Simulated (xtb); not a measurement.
xtb input (GFN2-xTB):

```bash
xtb mol.xyz --gfn 2 --ohess tight --chrg 1 --uhf 1
```
mol.xyz:
```
5

F      1.12926986    -0.60159040    -0.38974089
C     -0.01441434    -0.01222104     0.06142237
F     -1.03538858    -0.70247489    -0.33532346
F     -0.04982194     1.19156917    -0.47468043
H      0.03140549     0.09922006     1.16843740
```

Output:

```
-----------------------------------------------------------
     |                   =====================                   |
     |                           x T B                           |
     |                   =====================                   |
     |                         S. Grimme                         |
     |          Mulliken Center for Theoretical Chemistry        |
     |                    University of Bonn                     |
      -----------------------------------------------------------

   xtb is free software: you can redistribute it and/or modify it under
   the terms of the GNU Lesser General Public License as published by
   the Free Software Foundation, either version 3 of the License, or
   (at your option) any later version.

   xtb is distributed in the hope that it will be useful,
   but WITHOUT ANY WARRANTY; without even the implied warranty of
   MERCHANTABILITY or FITNESS FOR A PARTICULAR PURPOSE.  See the
   GNU Lesser General Public License for more details.

   Cite this work as:
   * C. Bannwarth, E. Caldeweyher, S. Ehlert, A. Hansen, P. Pracht,
     J. Seibert, S. Spicher, S. Grimme, WIREs Comput. Mol. Sci., 2020, 11,
     e01493. DOI: 10.1002/wcms.1493

   for GFN2-xTB:
   * C. Bannwarth, S. Ehlert and S. Grimme., J. Chem. Theory Comput., 2019,
     15, 1652-1671. DOI: 10.1021/acs.jctc.8b01176
   for GFN1-xTB:
   * S. Grimme, C. Bannwarth, P. Shushkov, J. Chem. Theory Comput., 2017,
     13, 1989-2009. DOI: 10.1021/acs.jctc.7b00118
   for GFN0-xTB:
   * P. Pracht, E. Caldeweyher, S. Ehlert, S. Grimme, ChemRxiv, 2019, preprint.
     DOI: 10.26434/chemrxiv.8326202.v1
   for GFN-FF:
   * S. Spicher and S. Grimme, Angew. Chem. Int. Ed., 2020, 59, 15665-15673.
     DOI: 10.1002/anie.202004239

   for ALPB and GBSA implicit solvation:
   * S. Ehlert, M. Stahn, S. Spicher, S. Grimme, J. Chem. Theory Comput.,
     2021, 17, 4250-4261. DOI: 10.1021/acs.jctc.1c00471

   for ddCOSMO and CPCM-X implicit solvation:
   * M. Stahn, S. Ehlert, S. Grimme, J. Phys. Chem. A,
     2023, XX, XXXX-XXXX. DOI: 10.1021/acs.jpca.3c04382

   for DFT-D4:
   * E. Caldeweyher, C. Bannwarth and S. Grimme, J. Chem. Phys., 2017,
     147, 034112. DOI: 10.1063/1.4993215
   * E. Caldeweyher, S. Ehlert, A. Hansen, H. Neugebauer, S. Spicher,
     C. Bannwarth and S. Grimme, J. Chem. Phys., 2019, 150, 154122.
     DOI: 10.1063/1.5090222
   * E. Caldeweyher, J.-M. Mewes, S. Ehlert and S. Grimme, Phys. Chem. Chem. Phys.
     2020, 22, 8499-8512. DOI: 10.1039/D0CP00502A

   for sTDA-xTB:
   * S. Grimme and C. Bannwarth, J. Chem. Phys., 2016, 145, 054103.
     DOI: 10.1063/1.4959605

   in the mass-spec context:
   * V. Asgeirsson, C. Bauer and S. Grimme, Chem. Sci., 2017, 8, 4879.
[...]
   full:        0.037       0.051       0.844       2.152
molecular quadrupole (traceless):
                xx          xy          yy          xz          yz          zz
 q only:       -0.763       0.005      -0.754       0.065       0.157       1.517
  q+dip:       -1.865       0.009      -1.841       0.128       0.396       3.706
   full:       -1.797       0.009      -1.773       0.124       0.380       3.570

           -------------------------------------------------
          |                Geometry Summary                 |
           -------------------------------------------------

      molecular mass/u    :       70.0138861
   center of mass at/Å    :        0.0069787      -0.0266953      -0.2884624
  moments of inertia/u·Å² :        0.4829159E+02   0.4830704E+02   0.9003186E+02
rotational constants/cm⁻¹ :        0.3490800E+00   0.3489684E+00   0.1872407E+00

 * 3 selected distances

     #   Z          #   Z                                           value/Å
     1   9 F        2   6 C                                       1.3004497 (max)
     2   6 C        3   9 F                                       1.3000337 (min)
     2   6 C        4   9 F                                       1.3002680

 * 1 distinct bonds (by element types)

   Z      Z             #   av. dist./Å        max./Å        min./Å
   6 C    9 F           3     1.3002505     1.3004497     1.3000337

           -------------------------------------------------
          |               Frequency Printout                |
           -------------------------------------------------
 projected vibrational frequencies (cm⁻¹)
eigval :       -0.00    -0.00     0.00     0.00     0.00     0.00
eigval :      445.73   445.83   615.56   917.22   917.45   934.80
eigval :     1164.18  1165.40  1938.40
 reduced masses (amu)
   1: 18.23   2: 17.75   3: 17.83   4: 18.59   5: 17.55   6: 17.84   7: 18.00   8: 18.00
   9: 15.37  10:  2.60  11:  2.60  12: 16.60  13: 13.79  14: 13.79  15:  1.51
 IR intensities (km·mol⁻¹)
   1:  7.04   2: 13.54   3: 14.82   4:  1.96   5: 13.79   6: 12.49   7: 32.29   8: 32.32
   9: 62.18  10: 53.10  11: 53.45  12: 11.71  13:182.97  14:182.82  15:288.48
 Raman intensities (Ä⁴*amu⁻¹)
   1:  0.00   2:  0.00   3:  0.00   4:  0.00   5:  0.00   6:  0.00   7:  0.00   8:  0.00
   9:  0.00  10:  0.00  11:  0.00  12:  0.00  13:  0.00  14:  0.00  15:  0.00
 output can be read by thermo (or use thermo option).
 writing <g98.out> molden fake output.
 recommended (thermochemical) frequency scaling factor: 1.0
           -------------------------------------------------
          |             Thermodynamic Functions             |
           -------------------------------------------------

c3v symmetry found (for desy threshold:  0.10E+00) used in thermo

          ...................................................
          :                      SETUP                      :
          :.................................................:
          :  # frequencies                           9      :
          :  # imaginary freq.                       0      :
          :  linear?                             false      :
Note: The following floating-point exceptions are signalling: IEEE_UNDERFLOW_FLAG IEEE_DENORMAL
normal termination of xtb
          :  only rotor calc.                    false      :
          :  symmetry                              c3v      :
          :  rotational number                       3      :
          :  scaling factor                  1.0000000      :
          :  rotor cutoff                   50.0000000 cm⁻¹ :
          :  imag. cutoff                  -20.0000000 cm⁻¹ :
          :.................................................:

    mode    ω/cm⁻¹     T·S(HO)/kcal·mol⁻¹    T·S(FR)/kcal·mol⁻¹   T·S(vib)
   ------------------------------------------------------------------------
   ------------------------------------------------------------------------

   temp. (K)  partition function   enthalpy   heat capacity  entropy
                                   cal/mol     cal/K/mol   cal/K/mol   J/K/mol
 298.15  VIB   1.41                  548.607      5.620      2.521
         ROT  0.117E+05              888.752      2.981     21.591
         INT  0.164E+05             1437.359      8.601     24.112
         TR   0.567E+27             1481.254      4.968     38.638
         TOT                        2918.6132    13.5694    62.7498   262.5451

       T/K    H(0)-H(T)+PV         H(T)/Eh          T*S/Eh         G(T)/Eh
   ------------------------------------------------------------------------
    298.15    0.465111E-02    0.241171E-01    0.298144E-01   -0.569737E-02
   ------------------------------------------------------------------------

         :::::::::::::::::::::::::::::::::::::::::::::::::::::
         ::                  THERMODYNAMIC                  ::
         :::::::::::::::::::::::::::::::::::::::::::::::::::::
         :: total free energy         -16.183056705236 Eh   ::
         ::.................................................::
         :: total energy              -16.177359331598 Eh   ::
         :: zero point energy           0.019465968916 Eh   ::
         :: G(RRHO) w/o ZPVE           -0.025163342553 Eh   ::
         :: G(RRHO) contrib.           -0.005697373637 Eh   ::
         :::::::::::::::::::::::::::::::::::::::::::::::::::::

optimized geometry written to: xtbopt.xyz

           -------------------------------------------------
          | TOTAL ENERGY              -16.177359331598 Eh   |
          | TOTAL ENTHALPY            -16.153242256420 Eh   |
          | TOTAL FREE ENERGY         -16.183056705236 Eh   |
          | GRADIENT NORM               0.000258652908 Eh/α |
          | HOMO-LUMO GAP              12.908659125532 eV   |
           -------------------------------------------------

------------------------------------------------------------------------
------------------------------------------------------------------------
 total:
 SCF:
 ANC optimizer:
 analytical hessian:
```
